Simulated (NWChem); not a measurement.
**C3H4 (propyne) at PBE/def2-SVPD**

What is the vertical singlet–triplet gap of C3H4 (propyne) at PBE/def2-SVPD? 

Program for the calculation: NWChem 7.3.0.

**Measured values to compare with.**

From NIST CCCBDB, for the gas: dipole moment 0.78 D.

The runs below are set against these values where they give the same quantity.

## (1) The molecule

The species is C3H4 (7 atoms), meant as a singlet with charge 0. SMILES: `C#CC`. Geometry: relaxed at PBE0-D4/def2-TZVP.

Bond lengths: C1–C2 1.200 Å, C2–C3 1.449 Å, C1–H4 1.064 Å, C3–H5 1.093 Å, C3–H6 1.093 Å, C3–H7 1.093 Å. Angles: C1–C2–C3 180.0°, C2–C1–H4 180.0°, C2–C3–H5 110.9°, C2–C3–H6 110.9°, C2–C3–H7 110.9°, H5–C3–H6 108.0°, H5–C3–H7 108.0°, H6–C3–H7 108.0°.

## (2) Energy and gradient at PBE/def2-SVPD

Contents of job.nw:

```
start job
title "C3H4"
memory total 2200 mb

geometry noautosym nocenter noautoz
  C       -1.347190      -0.669570      -0.791960
  C       -0.396330      -0.196990      -0.233110
  C        0.752130       0.373790       0.442180
  H       -2.190260      -1.088470      -1.287720
  H        1.261230       1.096880      -0.199350
  H        0.449670       0.887820       1.357540
  H        1.470770      -0.403460       0.712420
end

basis spherical bse
  C library def2-SVPD
  H library def2-SVPD
end

dft
  xc xpbe96 cpbe96
  grid fine
  convergence energy 1e-08
  iterations 100
  mulliken
end

task dft gradient
```

Started as:

```console
$ nwchem job.nw > job.out
```

Output, cut to the lines that bear on the results:

```text
[...]
          Wavefunction type:  closed shell.
          No. of atoms     :     7
          No. of electrons :    22
[...]
          Charge           :     0
          Spin multiplicity:     1
[...]
          AO basis - number of functions:    92
[...]
              XC Information
              --------------
          PerdewBurkeErnzerhof Exchange Functional  1.000
            Perdew 1991 LDA Correlation Functional  1.000 local
           PerdewBurkeErnz. Correlation Functional  1.000 non-local
[...]
 d= 0,ls=0.0,diis     1   -116.3775068771 -1.75D+02  3.31D-02  2.93D-01     1.5
[...]
 d= 0,ls=0.0,diis    10   -116.4087714182 -8.41D-11  2.63D-07  3.63D-10    12.9
         Total DFT energy =     -116.408771418207
      One electron energy =     -271.833163507782
           Coulomb energy =      113.976212755535
    Exchange-Corr. energy =      -17.497168717155
 Nuclear repulsion energy =       58.945348051195
[...]
      Total Density - Mulliken Population Analysis
     ---------------------------------------------
    Atom       Charge   Shell Charges
 -----------   ------   -------------------------------------------------------
    1 C    6     7.02   1.98  0.93  1.87  0.08  2.07  0.08  0.02 -0.01
    2 C    6     5.13   1.98  0.95 -0.07 -0.16  2.07  0.16  0.03  0.16
    3 C    6     5.54   1.98  0.94 -0.63  0.09  2.18  0.87  0.03  0.08
    4 H    1     1.14   0.75  0.33  0.03  0.02
    5 H    1     1.06   0.75  0.21  0.02  0.07
    6 H    1     1.06   0.75  0.21  0.02  0.07
    7 H    1     1.06   0.75  0.21  0.02  0.07
[...]
  wavefunction    = closed shell
                         DFT ENERGY GRADIENTS
    atom               coordinates                        gradient
                 x          y          z           x          y          z
   1 C      -2.545820  -1.265304  -1.496587    0.027508   0.013669   0.016178
   2 C      -0.748955  -0.372257  -0.440514   -0.031267  -0.015539  -0.018389
   3 C       1.421320   0.706361   0.835599    0.004552   0.002261   0.002683
   4 H      -4.138991  -2.056910  -2.433438    0.009317   0.004632   0.005474
   5 H       2.383379   2.072803  -0.376717   -0.005173  -0.006794   0.005412
   6 H       0.849753   1.677737   2.565379    0.002121  -0.004917  -0.008578
   7 H       2.779352  -0.762429   1.346279   -0.007058   0.006689  -0.002780
[...]
```

Wall time 17 s (1 thread of Intel Xeon at 2.60GHz (Ice Lake), shared host); peak memory 0.11 GiB.

## (3) The triplet: the energy at UPBE/def2-SVPD

Contents of run.py:

```python
from ase import Atoms
from ase.calculators.nwchem import NWChem

atoms = Atoms(['C', 'C', 'C', 'H', 'H', 'H', 'H'], positions=[
    [-1.347190, -0.669570, -0.791960],
    [-0.396330, -0.196990, -0.233110],
    [0.752130, 0.373790, 0.442180],
    [-2.190260, -1.088470, -1.287720],
    [1.261230, 1.096880, -0.199350],
    [0.449670, 0.887820, 1.357540],
    [1.470770, -0.403460, 0.712420],
])

calc = NWChem(
    label='input',
    theory='dft',
    memory='2200 mb',
    basis='def2-SVPD',
    basispar='spherical bse',
    dft={'xc': 'xpbe96 cpbe96', 'mult': '3', 'grid': 'fine', 'convergence': 'energy 1e-08', 'iterations': '100', 'mulliken': None},
    task='energy',
)
atoms.calc = calc

print(f"energy = {atoms.get_potential_energy():.6f} eV")
```

Started as:

```console
$ export ASE_NWCHEM_COMMAND="nwchem PREFIX.nwi > PREFIX.nwo"
$ python run.py
```

Output:

```text
energy = -3161.888390 eV
```

The calculator wrote input.nwi:

```
title "input"

permanent_dir input

scratch_dir input

start input

geometry units angstrom nocenter noautosym noautoz
  C  -1.3471900000000001e+00 -6.6957000000000000e-01 -7.9196000000000000e-01
  C  -3.9633000000000002e-01 -1.9699000000000000e-01 -2.3311000000000001e-01
  C  7.5212999999999997e-01 3.7379000000000001e-01 4.4218000000000002e-01
  H  -2.1902599999999999e+00 -1.0884700000000000e+00 -1.2877200000000000e+00
  H  1.2612300000000001e+00 1.0968800000000001e+00 -1.9935000000000000e-01
  H  4.4967000000000001e-01 8.8782000000000005e-01 1.3575400000000000e+00
  H  1.4707699999999999e+00 -4.0345999999999999e-01 7.1242000000000005e-01
end

memory 2200 mb

basis spherical bse noprint
   * library def2-SVPD
end

dft
  xc xpbe96 cpbe96
  mult 3
  grid fine
  convergence energy 1e-08
  iterations 100
  mulliken
end

task dft energy
```

input.nwo, cut to the lines that bear on the results:

```text
[...]
          Wavefunction type:  spin polarized.
          No. of atoms     :     7
          No. of electrons :    22
[...]
          Charge           :     0
          Spin multiplicity:     3
[...]
          AO basis - number of functions:    92
[...]
              XC Information
              --------------
          PerdewBurkeErnzerhof Exchange Functional  1.000
            Perdew 1991 LDA Correlation Functional  1.000 local
           PerdewBurkeErnz. Correlation Functional  1.000 non-local
[...]
 d= 0,ls=0.0,diis     1   -116.1634861680 -1.75D+02  2.12D-02  6.84D-02     2.0
[...]
 d= 0,ls=0.0,diis    11   -116.1972560656 -5.56D-09  8.60D-07  1.77D-09    20.9
[...]
         Total DFT energy =     -116.197256065600
      One electron energy =     -271.325224730816
           Coulomb energy =      113.712477311028
    Exchange-Corr. energy =      -17.529856697007
 Nuclear repulsion energy =       58.945348051195
[...]
      Total Density - Mulliken Population Analysis
     ---------------------------------------------
    Atom       Charge   Shell Charges
 -----------   ------   -------------------------------------------------------
    1 C    6     7.03   1.98  0.94  1.88  0.09  2.05  0.08  0.03 -0.01
    2 C    6     5.13   1.98  0.94 -0.02 -0.15  2.07  0.17  0.04  0.10
    3 C    6     5.41   1.98  0.94 -0.65  0.09  2.16  0.85  0.03 -0.00
    4 H    1     1.19   0.74  0.33  0.03  0.10
    5 H    1     1.07   0.75  0.22  0.02  0.07
    6 H    1     1.10   0.75  0.24  0.02  0.09
    7 H    1     1.08   0.75  0.23  0.02  0.08
[...]
      <S2> =      2.0052 (Exact =     2.0000)
[...]
```

Wall time 22 s (1 thread of Intel Xeon at 2.60GHz (Ice Lake), shared host); peak memory 0.11 GiB.

## (4) Results

Level: PBE/def2-SVPD.

| quantity | value |
| --- | --- |
| singlet: total energy | -116.40877 Eh |
| singlet: dipole moment | 0.84 D |
| singlet: HOMO energy | -6.50 eV |
| singlet: LUMO energy | 0.18 eV |
| singlet: HOMO–LUMO gap | 6.68 eV |
| singlet: largest force on an atom | 2.029 eV/Å |
| triplet: total energy | -116.19726 Eh |
| triplet: dipole moment | 0.79 D |
| triplet: HOMO energy (highest over α and β) | -1.07 eV |
| triplet: ⟨S²⟩ | 2.005 |
| vertical energy of the triplet above the singlet | 5.756 eV |

What this shows: At this shape the triplet lies 5.76 eV (555 kJ/mol) above the singlet. The largest force (singlet) is 2.03 eV/Å: the shape isn't a stationary point for this species at this level. Mulliken charges (singlet) run from -1.02 on C1 to +0.87 on C2; in a basis this large or diffuse they mean little. At PBE/def2-SVPD: Experiment gives 0.78 D for the dipole moment (NIST CCCBDB), so the computed value is 0.06 D (7 %) too high.
